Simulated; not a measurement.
Chalcopyrite CuGaS2 was calculated with r²SCAN (plane waves, PAW).

Settings: plane-wave cutoff 560 eV, 10×10×10 k mesh, Fermi–Dirac smearing 0.01 eV, no spin polarisation, scalar-relativistic PAW data made under PBE.

Shape and atoms are relaxed at each volume.

The direct gap at Γ against volume; x = 100 ln(V/18.588 Å³). One gap is withheld.

| V (Å³/atom) | x | gap (eV) |
|---|---|---|
| 17.844 | -4.08 | 1.479 |
| 18.216 | -2.02 | 1.363 |
| 18.588 | 0.00 | 1.251 |
| 18.960 | 1.98 | 1.145 |
| 19.331 | 3.92 | ? |

Fit a straight line to the rows shown, give the volume deformation potential and predict the withheld gap.

Means of the 4 rows: x̄ = -1.030, ȳ = 1.3095 eV. Σ(x − x̄)(y − ȳ) = -1.1253 and Σ(x − x̄)² = 20.404, so the slope is -0.0552 eV per unit of x, and dE_g/d ln V = -5.5 eV. At x = 3.92: 1.3095 + (-0.0552) × (3.92 − (-1.030)) = 1.036 eV. The run gives 1.044 eV, 0.008 eV above the line, as the curve bends the same way over all rows.

Measured, for comparison: band gap 2.5 eV (temperature not stated, no zero-point or thermal correction, direct or pseudo-direct at Γ; as tabulated in Ghosh et al. (2024), arXiv:2401.16805).

Spin–orbit coupling is not included.
